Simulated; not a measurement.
**BCl2H (BHCl₂): a spread of methods and bases**

Aim: run BCl2H (BHCl₂) under a spread of inputs, and see what each costs and gives.

Computed with an electronic-structure code, Gaussian basis. Level: the settings change from run to run.

## (1) The relaxed structure

The geometry comes from an earlier relaxation with r2SCAN-D4 in a triple-zeta def2 set; it is a stationary point.

4 atoms, charge 0, spin multiplicity 1.

Atoms are counted from 1 here; the program's logs count them from 0.

Bond lengths: B1–Cl2 1.739 Å, B1–Cl3 1.739 Å, B1–H4 1.186 Å. Angles: Cl2–B1–Cl3 120.7°, Cl2–B1–H4 119.6°, Cl3–B1–H4 119.6°.

## (2) LC-wPBE/STO-3G

Options: a grid of angular degree 47.

Input file in.yaml:

```yaml
crystal:
  periodic: [false, false, false]
  atoms:
    - {symbol: B, position_ang: [-0.068833, -0.114348, 0.000555]}
    - {symbol: Cl, position_ang: [1.669208, -0.156927, 0.012695]}
    - {symbol: Cl, position_ang: [-0.920002, 1.401546, -0.018119]}
    - {symbol: H, position_ang: [-0.680373, -1.130271, 0.004869]}
basis:
  gaussian: {orbitals: STO-3G, final_grid: {core_spheres: 20, valence_spheres: 16, degree: 47}}
hamiltonian: {xc: {name: LC-wPBE}}
scf: {omitted_lower_state_checks: [starts]}
output: {forces: true}
```

The run is started by

```
dft run in.yaml --threads 2 --pin off --events-out ev --progress --plain --max-ram 4352MiB
```

Output:

```text
Functional definition: LC-wPBE
  name "LC-wPBE"
  cite "Vydrov & Scuseria, J. Chem. Phys. 125, 234109 (2006) doi:10.1063/1.2409292"
  cite "Heyd & Scuseria, J. Chem. Phys. 120, 7274 (2004) doi:10.1063/1.1668634"
  cite "Ernzerhof & Perdew, J. Chem. Phys. 109, 3313 (1998) doi:10.1063/1.476928"
  cite "Perdew, Burke & Ernzerhof, Phys. Rev. Lett. 77, 3865 (1996) doi:10.1103/PhysRevLett.77.3865"
  parent pbe
  parameter omega = 0.4/bohr
  exchange = pbe_x_sr(omega) + exact_x_lr(omega)
  correlation = pbe_c
these checks for a lower state are left out or cut short: starts
271 factors; integrals over basis functions are off by at most 3.8e-5 eV
130 factors; integrals over basis functions are off by at most 6.8e-6 eV
mean field evaluation 1: about -25448.0713 eV, gradient 2.4e1 eV
mean field evaluation 2: about -25450.1262 eV, gradient 1.3e1 eV
mean field evaluation 4: about -25450.7037 eV, gradient 1.1e-1 eV
mean field evaluation 8: about -25450.6865 eV, gradient 5.1e-4 eV
mean field -25450.68649693 eV, -935.2954776672 hartree, gradient 5.3e-6 eV, S^2 0.000000; 0 other end points of the search recorded, 0 dependent functions left out
the calculation of the forces begins
reference -25450.68649693 eV, -935.2954776673 hartree; 20, 20 occupied and 4, 4 virtual orbitals, 271 factors
Total energy: -25450.68649693 eV, -935.2954776673 hartree
Atom 0 at    -0.068833    -0.114348     0.000555 Å, force    -0.438214    -0.727673     0.002410 eV/Å
Atom 1 at     1.669208    -0.156927     0.012695 Å, force     0.506686    -0.055103     0.004119 eV/Å
Atom 2 at    -0.920002     1.401546    -0.018119 Å, force    -0.285770     0.421727    -0.005310 eV/Å
Atom 3 at    -0.680373    -1.130271     0.004869 Å, force     0.217297     0.361049    -0.001219 eV/Å
Dipole moment:    -0.111974    -0.186025     0.000854 e Å
Checks for a lower state left out: starts
```

It took 0.6 s on 2 threads of Arm Neoverse V2, shared host.

Largest force 0.849 eV/Å, dipole 1.04 D.

## (3) r2SCAN50/aug-cc-pVDZ

Set apart from the defaults: D3(BJ) dispersion, the search for lower states set to light.

in.yaml, as its differences from that of step 2:

```diff
@@ -8,5 +8,4 @@
 basis:
-  gaussian: {orbitals: STO-3G, final_grid: {core_spheres: 20, valence_spheres: 16, degree: 47}}
-hamiltonian: {xc: {name: LC-wPBE}}
-scf: {omitted_lower_state_checks: [starts]}
-output: {forces: true}
+  gaussian: {orbitals: aug-cc-pVDZ}
+hamiltonian: {xc: {name: r2SCAN50}, dispersion: d3bj}
+scf: {lower_state_search: light}
```

Launched as before.

Output, shortened:

```text
Warning: the engine holds no damping parameters fitted to this dispersion correction and functional, so the run takes those fitted to r2scan50 beside the three-body term, which d3bj leaves out (hamiltonian.dispersion, under Limitations)
Functional definition: r2SCAN50
  name "r2SCAN50"
  cite "Bursch, Neugebauer, Ehlert & Grimme, J. Chem. Phys. 156, 134105 (2022) doi:10.1063/5.0086040"
  cite "Furness, Kaplan, Ning, Perdew & Sun, J. Phys. Chem. Lett. 11, 8208 (2020) doi:10.1021/acs.jpclett.0c02405"
  cite "Furness, Kaplan, Ning, Perdew & Sun, J. Phys. Chem. Lett. 11, 9248 (2020) doi:10.1021/acs.jpclett.0c03077"
  parent r2scan
[...]
845 factors; integrals over basis functions are off by at most 7.2e-4 eV
[...]
mean field -25737.85343419 eV, -945.8486679629 hartree, gradient 2.5e-5 eV, S^2 0.000000; 0 other end points of the search recorded, 0 dependent functions left out
reference -25737.85344628 eV, -945.8486684072 hartree; 20, 20 occupied and 66, 66 virtual orbitals, 845 factors
Total energy: -25737.88095576 eV, -945.8496793617 hartree
```

Run time: 1.9 s. Hardware: 2 threads of Arm Neoverse V2, shared host.

## (4) PBE/aug-cc-pVDZ

Options: a point charge of 1.00 e beside it.

in.yaml, as its differences from that of step 3:

```diff
@@ -8,4 +8,4 @@
 basis:
-  gaussian: {orbitals: aug-cc-pVDZ}
-hamiltonian: {xc: {name: r2SCAN50}, dispersion: d3bj}
-scf: {lower_state_search: light}
+  gaussian: {orbitals: aug-cc-pVDZ, point_charges: [{charge: 1.00, position_ang: [6.398, 0.200, -0.677]}]}
+hamiltonian: {xc: {name: PBE}}
+output: {forces: true}
```

Same command.

Output, shortened:

```text
Functional definition: PBE
  name "PBE"
  cite "Perdew, Burke & Ernzerhof, Phys. Rev. Lett. 77, 3865 (1996) doi:10.1103/PhysRevLett.77.3865"
  parent pbe
[...]
913 factors; their error is unknown
[...]
mean field -25728.86281978 eV, -945.5182689773 hartree, gradient 2.0e-5 eV, S^2 0.000000; 0 other end points of the search recorded, 0 dependent functions left out
[...]
reference -25728.86287043 eV, -945.5182708388 hartree; 20, 20 occupied and 66, 66 virtual orbitals, 913 factors
Total energy: -25728.86287043 eV, -945.5182708388 hartree
Atom 0 at    -0.068833    -0.114348     0.000555 Å, force    -0.678109     0.180564    -0.010273 eV/Å
Atom 1 at     1.669208    -0.156927     0.012695 Å, force     0.877042    -0.032812     0.003534 eV/Å
Atom 2 at    -0.920002     1.401546    -0.018119 Å, force    -0.044033     0.191878    -0.002503 eV/Å
Atom 3 at    -0.680373    -1.130271     0.004869 Å, force    -0.115703    -0.341578     0.004311 eV/Å
Dipole moment:    -0.276645    -0.046543     0.016648 e Å
```

Run time: 0.9 s. Hardware: 2 threads of Arm Neoverse V2, shared host.

Largest force 0.878 eV/Å, dipole 1.35 D.

## (5) wB97M-V/cc-pVTZ

Set apart from the defaults: a point charge of 2.00 e beside it.

in.yaml, as its differences from that of step 4:

```diff
@@ -8,4 +8,3 @@
 basis:
-  gaussian: {orbitals: aug-cc-pVDZ, point_charges: [{charge: 1.00, position_ang: [6.398, 0.200, -0.677]}]}
-hamiltonian: {xc: {name: PBE}}
-output: {forces: true}
+  gaussian: {orbitals: cc-pVTZ, point_charges: [{charge: 2.00, position_ang: [6.199, 0.112, 0.250]}]}
+hamiltonian: {xc: {name: wB97M-V}}
```

Launched as before.

Output, shortened:

```text
Functional definition: wB97M-V
  name "wB97M-V"
  cite "Mardirossian & Head-Gordon, J. Chem. Phys. 144, 214110 (2016) doi:10.1063/1.4952647"
  cite "Becke, J. Chem. Phys. 107, 8554 (1997) doi:10.1063/1.475007"
  cite "Vydrov & Van Voorhis, J. Chem. Phys. 133, 244103 (2010) doi:10.1063/1.3521275"
  # Of w^i u^j: cxij and so on, Table III.
[...]
  gx(w, u) = 1 - cx + cx01*u + cx10*w
  gss(w, u) = css00 + css04*u^4 + css10*w + css20*w^2 + css43*w^4*u^3
  gos(w, u) = cos00 + cos10*w + (cos20 + cos21*u)*w^2 + (cos60 + cos61*u)*w^6
[...]
      + integral(e_c_pw_mod_opposite_spin*gos(b97_w_opposite, b97_u_opposite)) + vv10(b, c)
824 factors; their error is unknown
140 factors; integrals over basis functions are off by at most 4.3e-5 eV
[...]
mean field -25739.89878923 eV, -945.9238333743 hartree, gradient 1.3e-5 eV, S^2 0.000000; 0 other end points of the search recorded, 0 dependent functions left out
reference -25739.89882348 eV, -945.9238346330 hartree; 20, 20 occupied and 92, 92 virtual orbitals, 824 factors
Total energy: -25739.89882348 eV, -945.9238346330 hartree
```

It took 3.2 s on 2 threads of Arm Neoverse V2, shared host.

## (6) wB97X-V/6-31++G**

Set apart from the defaults: density fitting with def2-universal-jkfit, the search for lower states set to off.

in.yaml, as its differences from that of step 5:

```diff
@@ -8,3 +8,5 @@
 basis:
-  gaussian: {orbitals: cc-pVTZ, point_charges: [{charge: 2.00, position_ang: [6.199, 0.112, 0.250]}]}
-hamiltonian: {xc: {name: wB97M-V}}
+  gaussian: {orbitals: "6-31++G**", fitting: {mean_field: def2-universal-jkfit}}
+hamiltonian: {xc: {name: wB97X-V}}
+scf: {lower_state_search: off}
+output: {forces: true}
```

Same command.

Output, shortened:

```text
Functional definition: wB97X-V
  name "wB97X-V"
  cite "Mardirossian & Head-Gordon, Phys. Chem. Chem. Phys. 16, 9904 (2014) doi:10.1039/C3CP54374A"
  cite "Becke, J. Chem. Phys. 107, 8554 (1997) doi:10.1063/1.475007"
  cite "Vydrov & Van Voorhis, J. Chem. Phys. 133, 244103 (2010) doi:10.1063/1.3521275"
[...]
      + integral(e_c_pw_opposite_spin*poly(b97_u_opposite, cos0, cos1)) + vv10(b, c)
[...]
349 factors; integrals over basis functions are off by at most 2.4e-1 eV
349 factors; integrals over basis functions are off by at most 2.4e-4 eV
[...]
mean field -25735.10104238 eV, -945.7475194293 hartree, gradient 4.6e-6 eV, S^2 0.000000; 0 other end points of the search recorded, 0 dependent functions left out
[...]
reference -25735.10103951 eV, -945.7475193241 hartree; 20, 20 occupied and 51, 51 virtual orbitals, 349 factors
Total energy: -25735.10103951 eV, -945.7475193241 hartree
Atom 0 at    -0.068833    -0.114348     0.000555 Å, force    -0.023733    -0.039217    -0.000513 eV/Å
Atom 1 at     1.669208    -0.156927     0.012695 Å, force     0.116042    -0.004189     0.001024 eV/Å
Atom 2 at    -0.920002     1.401546    -0.018119 Å, force    -0.057953     0.100422    -0.001046 eV/Å
Atom 3 at    -0.680373    -1.130271     0.004869 Å, force    -0.034355    -0.057015     0.000535 eV/Å
Dipole moment:    -0.074892    -0.124426     0.000568 e Å
Checks for a lower state left out: stability, starts, cluster_reference, orbital_swaps, neighbouring_geometries, increment
```

It took 1.4 s on 2 threads of Arm Neoverse V2, shared host.

Largest force 0.116 eV/Å, dipole 0.70 D.

## (7) B97/def2-SVPD


Input file in.yaml:

```yaml
crystal:
  periodic: [false, false, false]
  atoms:
    - {symbol: B, position_ang: [0.235303, -0.032430, 0.173799]}
    - {symbol: Cl, position_ang: [1.723126, -0.052933, -0.356054]}
    - {symbol: Cl, position_ang: [-0.782678, 1.112618, -0.080260]}
    - {symbol: H, position_ang: [-0.324312, -1.089646, -0.053275]}
basis:
  gaussian: {orbitals: def2-SVPD, fitting: {mean_field: def2-universal-jkfit}, point_charges: [{charge: 0.50, position_ang: [5.446, 0.307, 0.683]}]}
hamiltonian: {xc: {name: B97}}
scf: {lower_state_search: off}
```

The command is unchanged.

Output, shortened:

```text
Functional definition: B97
  name "B97"
  cite "Becke, J. Chem. Phys. 107, 8554 (1997) doi:10.1063/1.475007"
[...]
      + integral(e_c_pw_opposite_spin*poly(b97_u_opposite, cos0, cos1, cos2))
[...]
349 factors; integrals over basis functions are off by at most 2.6e-1 eV
[...]
mean field -25726.50063766 eV, -945.4314603854 hartree, gradient 2.8e-6 eV, S^2 0.000000; 0 other end points of the search recorded, 0 dependent functions left out
reference -25726.50066514 eV, -945.4314613953 hartree; 20, 20 occupied and 62, 62 virtual orbitals, 349 factors
Total energy: -25726.50066514 eV, -945.4314613953 hartree
Checks for a lower state left out: stability, starts, cluster_reference, orbital_swaps, neighbouring_geometries, increment
```

Wall time 0.75 s (2 threads of Arm Neoverse V2, shared host).

## (8) r2SCAN50/cc-pVTZ-DK

This run has coordinates scaled by 1.25, D4 dispersion.

Input file in.yaml:

```yaml
crystal:
  periodic: [false, false, false]
  atoms:
    - {symbol: B, position_ang: [-0.086041, -0.142935, 0.000694]}
    - {symbol: Cl, position_ang: [2.086510, -0.196159, 0.015869]}
    - {symbol: Cl, position_ang: [-1.150003, 1.751932, -0.022649]}
    - {symbol: H, position_ang: [-0.850467, -1.412839, 0.006086]}
basis:
  gaussian: {orbitals: cc-pVTZ-DK}
hamiltonian: {xc: {name: r2SCAN50}, dispersion: d4}
scf: {omitted_lower_state_checks: [starts]}
```

The command is unchanged.

Output, shortened:

```text
Functional definition: r2SCAN50
  name "r2SCAN50"
  cite "Bursch, Neugebauer, Ehlert & Grimme, J. Chem. Phys. 156, 134105 (2022) doi:10.1063/5.0086040"
  cite "Furness, Kaplan, Ning, Perdew & Sun, J. Phys. Chem. Lett. 11, 8208 (2020) doi:10.1021/acs.jpclett.0c02405"
  cite "Furness, Kaplan, Ning, Perdew & Sun, J. Phys. Chem. Lett. 11, 9248 (2020) doi:10.1021/acs.jpclett.0c03077"
  parent r2scan
[...]
986 factors; their error is unknown
[...]
mean field -25811.99670685 eV, -948.5733829768 hartree, gradient 2.5e-5 eV, S^2 0.000000; 0 other end points of the search recorded, 0 dependent functions left out
reference -25811.99671224 eV, -948.5733831752 hartree; 20, 20 occupied and 92, 92 virtual orbitals, 986 factors
Total energy: -25812.02269122 eV, -948.5743378849 hartree
Relativity: scalar
Checks for a lower state left out: starts
```

Run time: 1.8 s. Hardware: 2 threads of Arm Neoverse V2, shared host.

(Part 1 of 2 ends here.)
